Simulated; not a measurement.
BaTiO$_{3}$: computed property card

BaTiO3:
```yaml
crystal:
  lattice:
    - [3.97694, 0.00000, 0.00000]
    - [0.00000, 3.97694, 0.00000]
    - [0.00000, 0.00000, 3.97694]
  atoms:
    - { symbol: Ba, position: [0.50000, 0.50000, 0.50000] }
    - { symbol: Ti, position: [0.00000, 0.00000, 0.00000] }
    - { symbol: O, position: [0.50000, 0.00000, 0.00000] }
    - { symbol: O, position: [0.00000, 0.50000, 0.00000] }
    - { symbol: O, position: [0.00000, 0.00000, 0.50000] }
```

Space group Pm-3m (No. 221), cubic perovskite; conventional cell a = b = c = 3.9769 Å, α = β = γ = 90.00°.

Method: HSE06 (plane waves, PAW). The cell and atoms are relaxed at this level. Other levels are named where they apply.

Cell and energy:

```
Quantity              Value
---------------  ----------
Volume per atom    12.58 Å³
Density          6.16 g/cm³
```

Electronic structure:

```
Property                                                                                           Value
----------------------------------------  --------------------------------------------------------------
Band gap                                                                              3.26 eV (indirect)
Valence-band maximum                                                                                at R
Conduction-band minimum                                                                             at Γ
Smallest direct gap on the standard path                                                         3.32 eV
Gap with spin–orbit coupling              3.23 eV (at the special points and the edges found without it)
```

Mechanics:

```
Property                             Result
----------------------------------  -------
Bulk modulus (Birch–Murnaghan fit)  186 GPa
Pressure derivative B′                  4.4
```

Charges:

```
Item                                  Result
-------------  -----------------------------
Bader charges  Ba +1.59, Ti +2.40, O -1.33 e
```

Measured values beside these (the calculation is for a static lattice, so differences also hold thermal and zero-point effects unless the basis says static lattice):

| quantity | measured | HSE06 | basis and source |
|---|---|---|---|
| gap (eV) | 3.20 | 3.26 (3.23 with spin–orbit coupling) | temperature not stated; as given in Yu-ichiro Matsushita, Kazuma Nakamura, Atsushi Oshiyama, Physical Review B (2011), arXiv:1104.2769 |
| a (Å) | 4.001 | 3.977 | high temperature; as given in Yubo Zhang, Jianwei Sun, John P. Perdew et al., Physical review. B. (2017), arXiv:1702.04817 |
| B₀ (GPa) | 162 | 186 | temperature not stated; as given in Yu-ichiro Matsushita, Kazuma Nakamura, Atsushi Oshiyama, Physical Review B (2011), arXiv:1104.2769 |

This is a known high-temperature phase of the composition, computed here at zero pressure and temperature. The HSE06 relaxation kept the symmetry of its start; whether a distortion lowers the energy is not shown. The run is not spin-polarised. The hybrid was solved on a coarse mesh, the path and, where they were found, the r²SCAN edge points; its band edges are the extreme levels among these. Spin–orbit coupling is left out wherever it is not named.

Potentials: the earlier of the program's two PAW sets. The files were generated under PBE; for other functionals the program regenerates the frozen cores, and for LDA and PBEsol the local potential too.
